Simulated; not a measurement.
# Si2− (doublet): PBE, r2SCAN, B97M-V, PBE0, B3LYP, wB97M-V, B2PLYP over vertical spin and charge gaps, aug-cc-pVDZ

Aim: run Si2− (doublet) with these functionals over vertical spin and charge gaps, and hold them against the top wave-function level at the same points.

Program: an electronic-structure code, Gaussian basis. Level of theory: aug-cc-pVDZ, all electrons in the functionals, frozen cores in the correlation of double hybrids and RPA. These are calculated values, not measurements.

To be run: PBE, r2SCAN, B97M-V, PBE0, B3LYP, wB97M-V, B2PLYP, at charge -1, doublet; charge -1, quartet; charge 0, singlet; charge 0, triplet (not every functional at every point).

12 further runs of the same task are left out: 3 that didn't finish, 9 set aside as unsound or not needed.

## Step 1: The geometry

The geometry is a PBE0/def2-TZVPD stationary point (not a proven minimum).

2 atoms, charge -1, spin multiplicity 2.

Atoms are counted from 1 here; the program's logs count them from 0.

Bond lengths: Si1–Si2 2.172 Å.

No dispersion term is added; B97M-V, wB97M-V hold VV10 nonlocal correlation. B3LYP takes the VWN-RPA correlation.

The geometry shown and the zero of energy belong to the point charge -1, doublet. The yardstick, UCCSD(T), and other wave-function levels (R restricted, U unrestricted, valence and pair active spaces) come from earlier runs.

## Step 2: PBE, charge -1, doublet

in.yaml reads:

```yaml
crystal:
  periodic: [false, false, false]
  atoms:
    - {symbol: Si, position_ang: [0.000000, 0.000000, 0.000000]}
    - {symbol: Si, position_ang: [0.000000, 0.000000, 2.171800]}
basis:
  gaussian: {orbitals: aug-cc-pVDZ}
total_charge: -1
magnetization: {spin_polarized: true, initial_magnetization: 1}
hamiltonian: {xc: {name: PBE}}
output: {orbitals: {seedname: orbitals}}
```

Command:

```bash
$ dft run in.yaml --threads 1 --pin off --events-out ev --progress --plain --max-ram 2393MiB
```

The program printed, cut to the lines that bear on the results:

```text
Functional definition: PBE
  name "PBE"
  cite "Perdew, Burke & Ernzerhof, Phys. Rev. Lett. 77, 3865 (1996) doi:10.1103/PhysRevLett.77.3865"
  parent pbe
[...]
638 factors; their error is unknown
[...]
mean field -15745.66417895 eV, -578.6424857820 hartree, gradient 4.1e-6 eV, S^2 0.757380; 9 other end points of the search recorded, 0 dependent functions left out
reference -15745.66421088 eV, -578.6424869554 hartree; 15, 14 occupied and 39, 40 virtual orbitals, 638 factors
Total energy: -15745.66421088 eV, -578.6424869554 hartree
```

Wall time 10 s (1 thread of Arm Neoverse V1, shared host).

From the report: ⟨S²⟩ of the determinant 0.757 (pure doublet: 0.75).

## Step 3: PBE, charge -1, quartet

in.yaml, as its differences from that of step 2:

```diff
@@ -8,3 +8,3 @@
 total_charge: -1
-magnetization: {spin_polarized: true, initial_magnetization: 1}
+magnetization: {spin_polarized: true, initial_magnetization: 3}
 hamiltonian: {xc: {name: PBE}}
```

Launched as before.

The program printed, cut to the lines that bear on the results:

```text
Functional definition: PBE
  name "PBE"
  cite "Perdew, Burke & Ernzerhof, Phys. Rev. Lett. 77, 3865 (1996) doi:10.1103/PhysRevLett.77.3865"
  parent pbe
[...]
638 factors; their error is unknown
[...]
mean field -15744.06494112 eV, -578.5837148758 hartree, gradient 6.8e-6 eV, S^2 3.755872; 13 other end points of the search recorded, 0 dependent functions left out
reference -15744.06497499 eV, -578.5837161203 hartree; 16, 13 occupied and 38, 41 virtual orbitals, 638 factors
Total energy: -15744.06497499 eV, -578.5837161203 hartree
```

It took 8.5 s on 1 thread of Arm Neoverse V1, shared host.

From the report: ⟨S²⟩ of the determinant 3.756 (pure quartet: 3.75).

From charge -1, doublet: +1.599 eV.

## Step 4: PBE, charge 0, singlet

in.yaml, as its differences from that of step 3:

```diff
@@ -7,4 +7,3 @@
   gaussian: {orbitals: aug-cc-pVDZ}
-total_charge: -1
-magnetization: {spin_polarized: true, initial_magnetization: 3}
+magnetization: {spin_polarized: true, initial_magnetization: 0}
 hamiltonian: {xc: {name: PBE}}
```

Launched as before.

The program printed, cut to the lines that bear on the results:

```text
Functional definition: PBE
  name "PBE"
  cite "Perdew, Burke & Ernzerhof, Phys. Rev. Lett. 77, 3865 (1996) doi:10.1103/PhysRevLett.77.3865"
  parent pbe
[...]
638 factors; their error is unknown
[...]
mean field -15743.35788963 eV, -578.5577312128 hartree, gradient 2.8e-6 eV, S^2 1.013514; 22 other end points of the search recorded, 0 dependent functions left out
reference -15743.35793869 eV, -578.5577330155 hartree; 14, 14 occupied and 40, 40 virtual orbitals, 638 factors
Total energy: -15743.35793869 eV, -578.5577330155 hartree
```

Wall time 22 s (1 thread of Arm Neoverse V1, shared host).

From the report: ⟨S²⟩ of the determinant 1.014 (pure singlet: 0.00). The determinant is far from a pure spin state, so its energy mixes those of several spin states (harmless only where they are near-degenerate, as at dissociation).

From charge -1, doublet: +2.306 eV.

## Step 5: PBE, charge 0, triplet

in.yaml, as its differences from that of step 4:

```diff
@@ -7,3 +7,3 @@
   gaussian: {orbitals: aug-cc-pVDZ}
-magnetization: {spin_polarized: true, initial_magnetization: 0}
+magnetization: {spin_polarized: true, initial_magnetization: 2}
 hamiltonian: {xc: {name: PBE}}
```

Same command.

The program printed, cut to the lines that bear on the results:

```text
Functional definition: PBE
  name "PBE"
  cite "Perdew, Burke & Ernzerhof, Phys. Rev. Lett. 77, 3865 (1996) doi:10.1103/PhysRevLett.77.3865"
  parent pbe
[...]
638 factors; their error is unknown
[...]
mean field -15743.51796216 eV, -578.5636137695 hartree, gradient 1.5e-6 eV, S^2 2.007629; 9 other end points of the search recorded, 0 dependent functions left out
reference -15743.51801182 eV, -578.5636155946 hartree; 15, 13 occupied and 39, 41 virtual orbitals, 638 factors
Total energy: -15743.51801182 eV, -578.5636155946 hartree
```

It took 9 s on 1 thread of Arm Neoverse V1, shared host.

From the report: ⟨S²⟩ of the determinant 2.008 (pure triplet: 2.00).

From charge -1, doublet: +2.146 eV.

## Step 6: r2SCAN, charge -1, doublet

in.yaml reads:

```yaml
crystal:
  periodic: [false, false, false]
  atoms:
    - {symbol: Si, position_ang: [0.000000, 0.000000, 0.000000]}
    - {symbol: Si, position_ang: [0.000000, 0.000000, 2.171800]}
basis:
  gaussian: {orbitals: aug-cc-pVDZ}
total_charge: -1
magnetization: {spin_polarized: true, initial_magnetization: 1}
hamiltonian: {xc: {name: r2SCAN}}
output: {forces: true}
```

The command is unchanged.

The program printed, cut to the lines that bear on the results:

```text
Functional definition: r2SCAN
  name "r2SCAN"
  cite "Furness, Kaplan, Ning, Perdew & Sun, J. Phys. Chem. Lett. 11, 8208 (2020) doi:10.1021/acs.jpclett.0c02405"
  cite "Furness, Kaplan, Ning, Perdew & Sun, J. Phys. Chem. Lett. 11, 9248 (2020) doi:10.1021/acs.jpclett.0c03077"
  parent r2scan
[...]
638 factors; their error is unknown
[...]
mean field -15752.04419136 eV, -578.8769469135 hartree, gradient 3.2e-6 eV, S^2 0.758744; 12 other end points of the search recorded, 0 dependent functions left out
[...]
reference -15752.04424290 eV, -578.8769488075 hartree; 15, 14 occupied and 39, 40 virtual orbitals, 638 factors
Total energy: -15752.04424290 eV, -578.8769488075 hartree
Atom 0 at     0.000000     0.000000     0.000000 Å, force    -0.000000     0.000000    -0.443762 eV/Å
Atom 1 at     0.000000     0.000000     2.171800 Å, force     0.000000    -0.000000     0.443762 eV/Å
Dipole moment:     0.092810     0.000000     0.000000 e Å
```

It took 38 s on 1 thread of Arm Neoverse V1, shared host.

From the report: ⟨S²⟩ of the determinant 0.759 (pure doublet: 0.75).

## Step 7: r2SCAN, charge -1, quartet

in.yaml, as its differences from that of step 6:

```diff
@@ -8,4 +8,3 @@
 total_charge: -1
-magnetization: {spin_polarized: true, initial_magnetization: 1}
+magnetization: {spin_polarized: true, initial_magnetization: 3}
 hamiltonian: {xc: {name: r2SCAN}}
-output: {forces: true}
```

Same command.

The program printed, cut to the lines that bear on the results:

```text
Functional definition: r2SCAN
  name "r2SCAN"
  cite "Furness, Kaplan, Ning, Perdew & Sun, J. Phys. Chem. Lett. 11, 8208 (2020) doi:10.1021/acs.jpclett.0c02405"
  cite "Furness, Kaplan, Ning, Perdew & Sun, J. Phys. Chem. Lett. 11, 9248 (2020) doi:10.1021/acs.jpclett.0c03077"
  parent r2scan
[...]
638 factors; their error is unknown
[...]
mean field -15750.49872251 eV, -578.8201519809 hartree, gradient 3.0e-6 eV, S^2 3.761374; 11 other end points of the search recorded, 0 dependent functions left out
reference -15750.49877159 eV, -578.8201537846 hartree; 16, 13 occupied and 38, 41 virtual orbitals, 638 factors
Total energy: -15750.49877159 eV, -578.8201537846 hartree
```

Run time: 24 s. Hardware: 1 thread of Arm Neoverse V1, shared host.

From the report: ⟨S²⟩ of the determinant 3.761 (pure quartet: 3.75).

From charge -1, doublet: +1.545 eV.

## Step 8: r2SCAN, charge 0, singlet

in.yaml, as its differences from that of step 7:

```diff
@@ -7,4 +7,3 @@
   gaussian: {orbitals: aug-cc-pVDZ}
-total_charge: -1
-magnetization: {spin_polarized: true, initial_magnetization: 3}
+magnetization: {spin_polarized: true, initial_magnetization: 0}
 hamiltonian: {xc: {name: r2SCAN}}
```

Launched as before.

The program printed, cut to the lines that bear on the results:

```text
Functional definition: r2SCAN
  name "r2SCAN"
  cite "Furness, Kaplan, Ning, Perdew & Sun, J. Phys. Chem. Lett. 11, 8208 (2020) doi:10.1021/acs.jpclett.0c02405"
  cite "Furness, Kaplan, Ning, Perdew & Sun, J. Phys. Chem. Lett. 11, 9248 (2020) doi:10.1021/acs.jpclett.0c03077"
  parent r2scan
[...]
638 factors; their error is unknown
[...]
mean field -15749.75537037 eV, -578.7928342935 hartree, gradient 7.6e-6 eV, S^2 1.033075; 22 other end points of the search recorded, 0 dependent functions left out
reference -15749.75539126 eV, -578.7928350611 hartree; 14, 14 occupied and 40, 40 virtual orbitals, 638 factors
Total energy: -15749.75539126 eV, -578.7928350611 hartree
```

Wall time 74 s (1 thread of Arm Neoverse V1, shared host).

From the report: ⟨S²⟩ of the determinant 1.033 (pure singlet: 0.00). The determinant is far from a pure spin state, so its energy mixes those of several spin states (harmless only where they are near-degenerate, as at dissociation).

From charge -1, doublet: +2.289 eV.

## Step 9: r2SCAN, charge 0, triplet

in.yaml, as its differences from that of step 8:

```diff
@@ -7,3 +7,3 @@
   gaussian: {orbitals: aug-cc-pVDZ}
-magnetization: {spin_polarized: true, initial_magnetization: 0}
+magnetization: {spin_polarized: true, initial_magnetization: 2}
 hamiltonian: {xc: {name: r2SCAN}}
```

The command is unchanged.

The program printed, cut to the lines that bear on the results:

```text
Functional definition: r2SCAN
  name "r2SCAN"
  cite "Furness, Kaplan, Ning, Perdew & Sun, J. Phys. Chem. Lett. 11, 8208 (2020) doi:10.1021/acs.jpclett.0c02405"
  cite "Furness, Kaplan, Ning, Perdew & Sun, J. Phys. Chem. Lett. 11, 9248 (2020) doi:10.1021/acs.jpclett.0c03077"
  parent r2scan
[...]
638 factors; their error is unknown
[...]
mean field -15749.86318836 eV, -578.7967965315 hartree, gradient 5.1e-6 eV, S^2 2.014035; 9 other end points of the search recorded, 0 dependent functions left out
reference -15749.86321003 eV, -578.7967973280 hartree; 15, 13 occupied and 39, 41 virtual orbitals, 638 factors
Total energy: -15749.86321003 eV, -578.7967973280 hartree
```

Wall time 29 s (1 thread of Arm Neoverse V1, shared host).

From the report: ⟨S²⟩ of the determinant 2.014 (pure triplet: 2.00).

From charge -1, doublet: +2.181 eV.

## Step 10: B97M-V, charge -1, doublet

in.yaml, as its differences from that of step 9:

```diff
@@ -7,3 +7,4 @@
   gaussian: {orbitals: aug-cc-pVDZ}
-magnetization: {spin_polarized: true, initial_magnetization: 2}
-hamiltonian: {xc: {name: r2SCAN}}
+total_charge: -1
+magnetization: {spin_polarized: true, initial_magnetization: 1}
+hamiltonian: {xc: {name: B97M-V}}
```

The command is unchanged.

The program printed, cut to the lines that bear on the results:

```text
Functional definition: B97M-V
  name "B97M-V"
  cite "Mardirossian & Head-Gordon, J. Chem. Phys. 142, 074111 (2015) doi:10.1063/1.4907719"
  cite "Becke, J. Chem. Phys. 107, 8554 (1997) doi:10.1063/1.475007"
  cite "Vydrov & Van Voorhis, J. Chem. Phys. 133, 244103 (2010) doi:10.1063/1.3521275"
  # Of w^i u^j: cxij and so on, Table III.
[...]
  gx(w, u) = cx00 + cx01*u + cx02*u^2 + (cx10 + cx11*u)*w
[...]
  gos(w, u) = cos00 + cos01*u + cos03*u^3 + cos10*w + cos32*w^3*u^2
[...]
      + integral(e_c_pw_mod_opposite_spin*gos(b97_w_opposite, b97_u_opposite)) + vv10(b, c)
638 factors; their error is unknown
[...]
mean field -15749.69561545 eV, -578.7906383408 hartree, gradient 2.4e-6 eV, S^2 0.755275; 7 other end points of the search recorded, 0 dependent functions left out
reference -15749.69566540 eV, -578.7906401763 hartree; 15, 14 occupied and 39, 40 virtual orbitals, 638 factors
Total energy: -15749.69566540 eV, -578.7906401763 hartree
```

Run time: 28 s. Hardware: 1 thread of Arm Neoverse V1, shared host.

From the report: ⟨S²⟩ of the determinant 0.755 (pure doublet: 0.75).

## Step 11: B97M-V, charge 0, triplet

in.yaml, as its differences from that of step 10:

```diff
@@ -7,4 +7,3 @@
   gaussian: {orbitals: aug-cc-pVDZ}
-total_charge: -1
-magnetization: {spin_polarized: true, initial_magnetization: 1}
+magnetization: {spin_polarized: true, initial_magnetization: 2}
 hamiltonian: {xc: {name: B97M-V}}
```

The command is unchanged.

The program printed, cut to the lines that bear on the results:

```text
Functional definition: B97M-V
  name "B97M-V"
  cite "Mardirossian & Head-Gordon, J. Chem. Phys. 142, 074111 (2015) doi:10.1063/1.4907719"
  cite "Becke, J. Chem. Phys. 107, 8554 (1997) doi:10.1063/1.475007"
  cite "Vydrov & Van Voorhis, J. Chem. Phys. 133, 244103 (2010) doi:10.1063/1.3521275"
  # Of w^i u^j: cxij and so on, Table III.
[...]
  gx(w, u) = cx00 + cx01*u + cx02*u^2 + (cx10 + cx11*u)*w
[...]
  gos(w, u) = cos00 + cos01*u + cos03*u^3 + cos10*w + cos32*w^3*u^2
[...]
      + integral(e_c_pw_mod_opposite_spin*gos(b97_w_opposite, b97_u_opposite)) + vv10(b, c)
638 factors; their error is unknown
[...]
mean field -15747.56566526 eV, -578.7123641149 hartree, gradient 1.9e-6 eV, S^2 2.008217; 5 other end points of the search recorded, 0 dependent functions left out
reference -15747.56573650 eV, -578.7123667331 hartree; 15, 13 occupied and 39, 41 virtual orbitals, 638 factors
Total energy: -15747.56573650 eV, -578.7123667331 hartree
```

Wall time 31 s (1 thread of Arm Neoverse V1, shared host).

From the report: ⟨S²⟩ of the determinant 2.008 (pure triplet: 2.00).

From charge -1, doublet: +2.130 eV.

## Step 12: PBE0, charge -1, doublet

in.yaml reads:

```yaml
crystal:
  periodic: [false, false, false]
  atoms:
    - {symbol: Si, position_ang: [0.000000, 0.000000, 0.000000]}
    - {symbol: Si, position_ang: [0.000000, 0.000000, 2.171800]}
basis:
  gaussian: {orbitals: aug-cc-pVDZ}
total_charge: -1
magnetization: {spin_polarized: true, initial_magnetization: 1}
hamiltonian: {xc: {name: PBE0}}
output: {forces: true, orbitals: {seedname: orbitals}}
```

Same command.

The program printed, cut to the lines that bear on the results:

```text
Functional definition: PBE0
  name "PBE0"
  cite "Adamo & Barone, J. Chem. Phys. 110, 6158 (1999) doi:10.1063/1.478522"
  cite "Perdew, Burke & Ernzerhof, Phys. Rev. Lett. 77, 3865 (1996) doi:10.1103/PhysRevLett.77.3865"
  parent pbe
[...]
560 factors; integrals over basis functions are off by at most 7.3e-4 eV
[...]
mean field -15746.94895958 eV, -578.6897005993 hartree, gradient 2.4e-6 eV, S^2 0.754219; 10 other end points of the search recorded, 0 dependent functions left out
[...]
reference -15746.94898471 eV, -578.6897015228 hartree; 15, 14 occupied and 39, 40 virtual orbitals, 560 factors
Total energy: -15746.94898471 eV, -578.6897015228 hartree
Atom 0 at     0.000000     0.000000     0.000000 Å, force     0.000000     0.000000    -0.386770 eV/Å
Atom 1 at     0.000000     0.000000     2.171800 Å, force    -0.000000    -0.000000     0.386770 eV/Å
Dipole moment:    -0.000000    -0.000000     0.000000 e Å
```

It took 11 s on 1 thread of Arm Neoverse V1, shared host.

From the report: ⟨S²⟩ of the determinant 0.754 (pure doublet: 0.75).

## Step 13: PBE0, charge -1, quartet

in.yaml, as its differences from that of step 12:

```diff
@@ -8,4 +8,4 @@
 total_charge: -1
-magnetization: {spin_polarized: true, initial_magnetization: 1}
+magnetization: {spin_polarized: true, initial_magnetization: 3}
 hamiltonian: {xc: {name: PBE0}}
-output: {forces: true, orbitals: {seedname: orbitals}}
+output: {orbitals: {seedname: orbitals}}
```

Same command.

The program printed, cut to the lines that bear on the results:

```text
Functional definition: PBE0
  name "PBE0"
  cite "Adamo & Barone, J. Chem. Phys. 110, 6158 (1999) doi:10.1063/1.478522"
  cite "Perdew, Burke & Ernzerhof, Phys. Rev. Lett. 77, 3865 (1996) doi:10.1103/PhysRevLett.77.3865"
  parent pbe
[...]
560 factors; integrals over basis functions are off by at most 7.3e-4 eV
[...]
mean field -15745.37153229 eV, -578.6317312155 hartree, gradient 1.4e-6 eV, S^2 3.758700; 14 other end points of the search recorded, 0 dependent functions left out
reference -15745.37155866 eV, -578.6317321846 hartree; 16, 13 occupied and 38, 41 virtual orbitals, 560 factors
Total energy: -15745.37155866 eV, -578.6317321846 hartree
```

It took 17 s on 1 thread of Arm Neoverse V1, shared host.

From the report: ⟨S²⟩ of the determinant 3.759 (pure quartet: 3.75).

From charge -1, doublet: +1.577 eV.

(Part 1 of 3 ends here.)
